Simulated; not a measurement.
# Si₂P (doublet): one geometry, many settings

Aim: run Si₂P (doublet) at one geometry under a spread of methods and options, and see what each costs and gives.

Program: an electronic-structure code, Gaussian basis. Level of theory: the settings change from run to run. These are calculated values, not measurements.

31 further runs of the same task are left out: 8 for a known fault of the program, 9 that didn't finish, 14 set aside as unsound or not needed. Runs told in other sessions of the task aren't counted.

### Step 1. What is computed

The geometry is a PBE0/def2-TZVP stationary point (not a proven minimum).

3 atoms, charge 0, spin multiplicity 2.

Atoms are counted from 1 here; the program's logs count them from 0.

Bond lengths: Si1–P2 2.098 Å, P2–Si3 2.098 Å. Angles: Si1–P2–Si3 117.5°.

### Step 2. MP2 on UHF/STO-3G

Contents of in.yaml:

```yaml
crystal:
  periodic: [false, false, false]
  atoms:
    - {symbol: Si, position_ang: [0.000000, -0.386578, 1.794001]}
    - {symbol: P, position_ang: [0.000000, 0.701061, 0.000000]}
    - {symbol: Si, position_ang: [0.000000, -0.386578, -1.794001]}
basis:
  gaussian: {orbitals: STO-3G}
magnetization: {spin_polarized: true, initial_magnetization: 1}
correlation: {method: mp2, electrons: all}
output: {forces: true}
```

Run with:

```sh
$ dft run in.yaml --threads 1 --pin off --events-out ev --progress --plain --max-ram 2393MiB
```

The log of the run:

```text
Functional definition: HF
  name "HF"
  cite "Fock, Z. Phys. 61, 126 (1930) doi:10.1007/BF01340294"
  parent pbe
  exchange = exact_x
  correlation = 0
284 factors; integrals over basis functions are off by at most 2.3e-5 eV
mean field evaluation 1: about -24704.8430 eV, gradient 1.1e1 eV
mean field evaluation 2: about -24704.8610 eV, gradient 1.1e1 eV
mean field evaluation 4: about -24706.4728 eV, gradient 2.9e0 eV
mean field evaluation 8: about -24707.1488 eV, gradient 2.9e-1 eV
mean field evaluation 16: about -24706.2695 eV, gradient 3.5e0 eV
mean field evaluation 32: about -24707.1502 eV, gradient 7.7e-2 eV
mean field evaluation 64: about -24707.1525 eV, gradient 2.8e-3 eV
mean field -24707.15141308 eV, -907.9710673218 hartree, gradient 8.4e-6 eV, S^2 1.276569; 10 other end points of the search recorded, 0 dependent functions left out
reference -24707.15141308 eV, -907.9710673218 hartree; 22, 21 occupied and 5, 6 virtual orbitals, 284 factors
second order -2.20218637 eV of doubles, -0.00000000 eV of singles
the calculation of the forces begins
Total energy: -24709.35359945 eV, -908.0519961784 hartree
Atom 0 at     0.000000    -0.386578     1.794001 Å, force     0.000000     0.681240    -1.457365 eV/Å
Atom 1 at     0.000000     0.701061     0.000000 Å, force     0.000000    -1.362481     0.000000 eV/Å
Atom 2 at     0.000000    -0.386578    -1.794001 Å, force    -0.000000     0.681240     1.457365 eV/Å
Dipole moment:     0.000000    -0.106617    -0.000000 e Å
```

Run time: 0.42 s. Hardware: 1 thread of AMD EPYC 9R45, shared host.

From the report: ⟨S²⟩ of the determinant 1.277 (pure doublet: 0.75). The determinant of MP2 (⟨S²⟩ 1.28) is far from a pure spin state, so its energy mixes those of several spin states; that is harmless only where they are near-degenerate.

### Step 3. MP2 on UHF/cc-pVDZ

in.yaml: that of step 2 with these lines changed.

```diff
@@ -7,5 +7,4 @@
 basis:
-  gaussian: {orbitals: STO-3G}
+  gaussian: {orbitals: cc-pVDZ}
 magnetization: {spin_polarized: true, initial_magnetization: 1}
-correlation: {method: mp2, electrons: all}
-output: {forces: true}
+correlation: {method: mp2, electrons: outside_noble_gas}
```

Launched as before.

The log of the run, shortened:

```text
Functional definition: HF
  name "HF"
  cite "Fock, Z. Phys. 61, 126 (1930) doi:10.1007/BF01340294"
  parent pbe
[...]
562 factors; integrals over basis functions are off by at most 9.1e-4 eV
[...]
mean field -24994.26330230 eV, -918.5222346393 hartree, gradient 3.2e-6 eV, S^2 1.051527; 9 other end points of the search recorded, 0 dependent functions left out
15 core orbitals not correlated: weight in the atoms' cores, before any rotation towards them, 1.000 or more for the frozen orbitals, at most 0.000 for the correlated occupied ones
reference -24994.26330230 eV, -918.5222346393 hartree; 7, 6 occupied and 32, 33 virtual orbitals, 562 factors
second order -6.55133041 eV of doubles, -0.00000000 eV of singles
Total energy: -25000.81463271 eV, -918.7629915912 hartree
```

Run time: 1.8 s. Hardware: 1 thread of AMD EPYC 9R45, shared host.

From the report: ⟨S²⟩ of the determinant 1.052 (pure doublet: 0.75).

### Step 4. CCSD/6-31G

Contents of in.yaml:

```yaml
crystal:
  periodic: [false, false, false]
  atoms:
    - {symbol: Si, position_ang: [0.000000, -0.386578, 1.794001]}
    - {symbol: P, position_ang: [0.000000, 0.701061, 0.000000]}
    - {symbol: Si, position_ang: [0.000000, -0.386578, -1.794001]}
basis:
  gaussian: {orbitals: 6-31G}
magnetization: {spin_polarized: false, initial_magnetization: 1}
hamiltonian: {xc: {name: PBE0}}
correlation: {method: ccsd, electrons: valence}
```

Launched as before.

The log of the run, shortened:

```text
Functional definition: PBE0
  name "PBE0"
  cite "Adamo & Barone, J. Chem. Phys. 110, 6158 (1999) doi:10.1063/1.478522"
  cite "Perdew, Burke & Ernzerhof, Phys. Rev. Lett. 77, 3865 (1996) doi:10.1103/PhysRevLett.77.3865"
  parent pbe
[...]
420 factors; integrals over basis functions are off by at most 1.1e-4 eV
[...]
mean field -25028.05410676 eV, -919.7640237992 hartree, gradient 5.3e-6 eV, S^2 0.750000; 4 other end points of the search recorded, 0 dependent functions left out
[...]
15 core orbitals not correlated: weight in the atoms' cores, before any rotation towards them, 1.000 or more for the frozen orbitals, at most 0.000 for the correlated occupied ones
reference -24989.99496420 eV, -918.3653761074 hartree; 7, 6 occupied and 17, 18 virtual orbitals, 420 factors
second order -4.43572276 eV of doubles, -0.32858687 eV of singles
cycle   1  -4.51379452 eV  change    2.5e-1 eV  update   1.4e-1
[...]
cycle  12  -4.90592822 eV  change    7.9e-6 eV  update   1.4e-5
WARN: the results are in doubt because among natural orbitals full CI differs from the method by -0.118 eV
Total energy: -24994.90089242 eV, -918.5456656442 hartree
In doubt: among natural orbitals full CI differs from the method by -0.118 eV
```

Wall time 1.9 s (1 thread of AMD EPYC 9R45, shared host).

From the report: correlation -4.9059 eV; T1 0.027; largest double amplitude 0.13. The orbitals are Kohn-Sham ones, so correlation energy and T1 don't compare with those on Hartree-Fock orbitals. The program marks this result as in doubt; its last lines say why.

### Step 5. CCSD/6-31++G**

in.yaml: that of step 4 with these lines changed.

```diff
@@ -7,5 +7,5 @@
 basis:
-  gaussian: {orbitals: 6-31G}
+  gaussian: {orbitals: "6-31++G**"}
 magnetization: {spin_polarized: false, initial_magnetization: 1}
 hamiltonian: {xc: {name: PBE0}}
-correlation: {method: ccsd, electrons: valence}
+correlation: {method: ccsd, electrons: outside_noble_gas}
```

Launched as before.

The log of the run, shortened:

```text
Functional definition: PBE0
  name "PBE0"
  cite "Adamo & Barone, J. Chem. Phys. 110, 6158 (1999) doi:10.1063/1.478522"
  cite "Perdew, Burke & Ernzerhof, Phys. Rev. Lett. 77, 3865 (1996) doi:10.1103/PhysRevLett.77.3865"
  parent pbe
[...]
576 factors; integrals over basis functions are off by at most 5.2e-4 eV
[...]
mean field -25029.53932496 eV, -919.8186045613 hartree, gradient 1.8e-6 eV, S^2 0.750000; 6 other end points of the search recorded, 0 dependent functions left out
[...]
15 core orbitals not correlated: weight in the atoms' cores, before any rotation towards them, 1.000 or more for the frozen orbitals, at most 0.000 for the correlated occupied ones
reference -24991.76620781 eV, -918.4304681093 hartree; 7, 6 occupied and 47, 48 virtual orbitals, 576 factors
second order -7.49128178 eV of doubles, -0.33929341 eV of singles
cycle   1  -7.65284655 eV  change    1.8e-1 eV  update   1.4e-1
[...]
cycle  14  -8.18649602 eV  change    1.6e-6 eV  update   5.4e-6
WARN: the results are in doubt because among natural orbitals full CI differs from the method by -0.091 eV
Total energy: -24999.95270382 eV, -918.7313162889 hartree
In doubt: among natural orbitals full CI differs from the method by -0.091 eV
```

It took 6 s on 1 thread of AMD EPYC 9R45, shared host.

From the report: correlation -8.1865 eV; T1 0.028; largest double amplitude 0.09. The orbitals are Kohn-Sham ones, so correlation energy and T1 don't compare with those on Hartree-Fock orbitals. Mind the lines of doubt at the end of the log.

### Step 6. MP2 on UHF/6-31G*

Contents of in.yaml:

```yaml
crystal:
  periodic: [false, false, false]
  atoms:
    - {symbol: Si, position_ang: [0.000000, -0.386578, 1.794001]}
    - {symbol: P, position_ang: [0.000000, 0.701061, 0.000000]}
    - {symbol: Si, position_ang: [0.000000, -0.386578, -1.794001]}
basis:
  gaussian: {orbitals: "6-31G*", point_charges: [{charge: -1.00, position_ang: [3.558, -0.087, 0.600]}]}
magnetization: {spin_polarized: true, initial_magnetization: 1}
correlation: {method: mp2, electrons: outside_noble_gas}
output: {forces: true}
```

The command is unchanged.

The log of the run, shortened:

```text
Functional definition: HF
  name "HF"
  cite "Fock, Z. Phys. 61, 126 (1930) doi:10.1007/BF01340294"
  parent pbe
[...]
499 factors; integrals over basis functions are off by at most 5.5e-4 eV
[...]
mean field -24992.89228943 eV, -918.4718508459 hartree, gradient 3.0e-6 eV, S^2 1.118720; 9 other end points of the search recorded, 0 dependent functions left out
15 core orbitals not correlated: weight in the atoms' cores, before any rotation towards them, 1.000 or more for the frozen orbitals, at most 0.000 for the correlated occupied ones
reference -24992.89228943 eV, -918.4718508459 hartree; 7, 6 occupied and 35, 36 virtual orbitals, 499 factors
second order -5.98716874 eV of doubles, -0.00000000 eV of singles
[...]
Total energy: -24998.87945818 eV, -918.6918752389 hartree
Atom 0 at     0.000000    -0.386578     1.794001 Å, force     0.198529     0.236007    -0.357026 eV/Å
Atom 1 at     0.000000     0.701061     0.000000 Å, force    -0.144867    -0.322574     0.113995 eV/Å
Atom 2 at     0.000000    -0.386578    -1.794001 Å, force     0.067507     0.141053     0.197401 eV/Å
Dipole moment:     0.354769    -0.142266     0.200010 e Å
```

Run time: 2.1 s. Hardware: 1 thread of AMD EPYC 9R45, shared host.

From the report: ⟨S²⟩ of the determinant 1.119 (pure doublet: 0.75).

### Step 7. MP2 on UHF/cc-pVDZ

Contents of in.yaml:

```yaml
crystal:
  periodic: [false, false, false]
  atoms:
    - {symbol: Si, position_ang: [0.000000, -0.386578, 1.794001]}
    - {symbol: P, position_ang: [0.000000, 0.701061, 0.000000]}
    - {symbol: Si, position_ang: [0.000000, -0.386578, -1.794001]}
basis:
  gaussian: {orbitals: cc-pVDZ}
magnetization: {spin_polarized: true, initial_magnetization: 1}
correlation: {method: mp2, electrons: valence}
output: {forces: true}
```

Same command.

The log of the run, shortened:

```text
Functional definition: HF
  name "HF"
  cite "Fock, Z. Phys. 61, 126 (1930) doi:10.1007/BF01340294"
  parent pbe
[...]
562 factors; integrals over basis functions are off by at most 9.1e-4 eV
[...]
mean field -24994.26330230 eV, -918.5222346393 hartree, gradient 3.2e-6 eV, S^2 1.051527; 9 other end points of the search recorded, 0 dependent functions left out
15 core orbitals not correlated: weight in the atoms' cores, before any rotation towards them, 1.000 or more for the frozen orbitals, at most 0.000 for the correlated occupied ones
reference -24994.26330230 eV, -918.5222346393 hartree; 7, 6 occupied and 32, 33 virtual orbitals, 562 factors
second order -6.55133041 eV of doubles, -0.00000000 eV of singles
[...]
Total energy: -25000.81463271 eV, -918.7629915912 hartree
Atom 0 at     0.000000    -0.386578     1.794001 Å, force     0.000000    -0.069771     0.182715 eV/Å
Atom 1 at     0.000000     0.701061     0.000000 Å, force     0.000000     0.139543     0.000000 eV/Å
Atom 2 at     0.000000    -0.386578    -1.794001 Å, force    -0.000000    -0.069771    -0.182715 eV/Å
Dipole moment:    -0.000000    -0.125708     0.000000 e Å
```

Wall time 2.1 s (1 thread of AMD EPYC 9R45, shared host).

From the report: ⟨S²⟩ of the determinant 1.052 (pure doublet: 0.75).

### Step 8. MP2 on ROHF/def2-SVP

in.yaml: that of step 7 with these lines changed.

```diff
@@ -7,5 +7,5 @@
 basis:
-  gaussian: {orbitals: cc-pVDZ}
-magnetization: {spin_polarized: true, initial_magnetization: 1}
+  gaussian: {orbitals: def2-SVP}
+magnetization: {spin_polarized: false, initial_magnetization: 1}
 correlation: {method: mp2, electrons: valence}
-output: {forces: true}
+accuracy: high
```

Same command.

The log of the run, shortened:

```text
Functional definition: HF
  name "HF"
  cite "Fock, Z. Phys. 61, 126 (1930) doi:10.1007/BF01340294"
  parent pbe
[...]
923 factors; integrals over basis functions are off by at most 3.4e-9 eV
[...]
mean field -24985.59438902 eV, -918.2036579524 hartree, gradient 2.2e-8 eV, S^2 0.750000; 20 other end points of the search recorded, 0 dependent functions left out
[...]
15 core orbitals not correlated: weight in the atoms' cores, before any rotation towards them, 1.000 or more for the frozen orbitals, at most 0.000 for the correlated occupied ones
reference -24985.59438902 eV, -918.2036579524 hartree; 7, 6 occupied and 32, 33 virtual orbitals, 923 factors
second order -7.07028296 eV of doubles, -0.09717628 eV of singles
Total energy: -24992.76184826 eV, -918.4670572212 hartree
```

It took 4.8 s on 1 thread of AMD EPYC 9R45, shared host.

### Step 9. MP2 on ROHF/def2-mTZVP

in.yaml: that of step 8 with these lines changed.

```diff
@@ -7,5 +7,6 @@
 basis:
-  gaussian: {orbitals: def2-SVP}
+  gaussian: {orbitals: def2-mTZVP, fitting: {mean_field: def2-universal-jkfit}}
 magnetization: {spin_polarized: false, initial_magnetization: 1}
-correlation: {method: mp2, electrons: valence}
-accuracy: high
+hamiltonian: {pseudopotentials: {relativity: scalar}}
+correlation: {method: mp2, electrons: outside_noble_gas}
+scf: {lower_state_search: light}
```

The command is unchanged.

The log of the run, shortened:

```text
Functional definition: HF
  name "HF"
  cite "Fock, Z. Phys. 61, 126 (1930) doi:10.1007/BF01340294"
  parent pbe
[...]
384 factors; integrals over basis functions are off by at most 6.6e-2 eV
[...]
mean field -25043.07716080 eV, -920.3161108520 hartree, gradient 2.8e-6 eV, S^2 0.750000; 21 other end points of the search recorded, 0 dependent functions left out
[...]
15 core orbitals not correlated: weight in the atoms' cores, before any rotation towards them, 1.000 or more for the frozen orbitals, at most 0.000 for the correlated occupied ones
reference -25043.07716080 eV, -920.3161108520 hartree; 7, 6 occupied and 44, 45 virtual orbitals, 384 factors
second order -6.76557623 eV of doubles, -0.08860290 eV of singles
Total energy: -25049.93133992 eV, -920.5679972888 hartree
Relativity: scalar
```

Run time: 6.5 s. Hardware: 1 thread of AMD EPYC 9R45, shared host.

### Step 10. BCCD on UHF/cc-pVDZ

Contents of in.yaml:

```yaml
crystal:
  periodic: [false, false, false]
  atoms:
    - {symbol: Si, position_ang: [0.000000, -0.386578, 1.794001]}
    - {symbol: P, position_ang: [0.000000, 0.701061, 0.000000]}
    - {symbol: Si, position_ang: [0.000000, -0.386578, -1.794001]}
basis:
  gaussian: {orbitals: cc-pVDZ}
magnetization: {spin_polarized: true, initial_magnetization: 1}
correlation: {method: bccd, electrons: outside_noble_gas, diis_vectors: 12}
```

The command is unchanged.

The log of the run, shortened:

```text
Functional definition: HF
  name "HF"
  cite "Fock, Z. Phys. 61, 126 (1930) doi:10.1007/BF01340294"
  parent pbe
[...]
562 factors; integrals over basis functions are off by at most 9.1e-4 eV
[...]
mean field -24994.26330230 eV, -918.5222346393 hartree, gradient 3.2e-6 eV, S^2 1.051527; 23 other end points of the search recorded, 0 dependent functions left out
determinant -24994.26330230 eV, -918.5222346393 hartree, with singles and doubles -25002.06009874 eV, -918.8087616236 hartree
determinant -24993.78216229 eV, -918.5045530702 hartree, with singles and doubles -25001.57207748 eV, -918.7908271731 hartree
determinant -24993.69394047 eV, -918.5013109781 hartree, with singles and doubles -25001.54666663 eV, -918.7898933416 hartree
determinant -24993.29134883 eV, -918.4865160081 hartree, with singles and doubles -25001.36500650 eV, -918.7832174550 hartree
[...]
determinant -24990.77899595 eV, -918.3941887427 hartree, with singles and doubles -24998.77594678 eV, -918.6880712651 hartree
determinant -24994.26330230 eV, -918.5222346393 hartree, with singles and doubles -25002.06580647 eV, -918.8089713789 hartree
determinant -24993.78216229 eV, -918.5045530702 hartree, with singles and doubles -25001.58285923 eV, -918.7912233954 hartree
determinant -24993.69394047 eV, -918.5013109781 hartree, with singles and doubles -25001.56947128 eV, -918.7907313971 hartree
15 core orbitals not correlated: weight in the atoms' cores, before any rotation towards them, 1.000 or more for the frozen orbitals, at most 0.000 for the correlated occupied ones
reference -24994.26330230 eV, -918.5222346393 hartree; 7, 6 occupied and 32, 33 virtual orbitals, 562 factors
second order -6.55133041 eV of doubles, -0.00000000 eV of singles
cycle   1  -7.75383282 eV  change    4.9e-2 eV  update   2.7e-2
[...]
cycle  12  -7.75336056 eV  change    8.7e-8 eV  update   7.8e-6
Total energy: -25002.01666286 eV, -918.8071653846 hartree
```

Run time: 12 s. Hardware: 1 thread of AMD EPYC 9R45, shared host.

From the report: ⟨S²⟩ of the determinant 1.052 (pure doublet: 0.75); correlation -7.7534 eV; largest double amplitude 0.09.

### Step 11. All runs side by side

 † marks a result that the program doubts.

| level | correlated | functions | energy (eV) | time |
| --- | --- | --- | --- | --- |
| MP2 on UHF/STO-3G | all | 27 | -24709.3536 | 0.42 s |
| MP2 on UHF/cc-pVDZ | outside noble gas | 54 | -25000.8146 | 1.8 s |
| CCSD/6-31G (on PBE0 orbitals) † | valence | 39 | -24994.9009 | 1.9 s |
| CCSD/6-31++G** (on PBE0 orbitals) † | outside noble gas | 69 | -24999.9527 | 6 s |
| MP2 on UHF/6-31G* (beside a point charge) | outside noble gas | 57 | -24998.8795 | 2.1 s |
| MP2 on UHF/cc-pVDZ | valence | 54 | -25000.8146 | 2.1 s |
| MP2 on ROHF/def2-SVP | valence | 54 | -24992.7618 | 4.8 s |
| MP2 on ROHF/def2-mTZVP (relativity set) | outside noble gas | 66 | -25049.9313 | 6.5 s |
| BCCD on UHF/cc-pVDZ | outside noble gas | 54 | -25002.0167 | 12 s |

### Step 12. What came out

```
quantity                      value
    runs                          9
quickest  MP2 on UHF/STO-3G, 0.42 s
 slowest  BCCD on UHF/cc-pVDZ, 12 s
```

**Reading.** Total energies in different bases, with other cores or another treatment of relativity can't be set against each other. BCCD on UHF/cc-pVDZ took 29 times as long as MP2 on UHF/STO-3G; the jobs differ in more than the method.
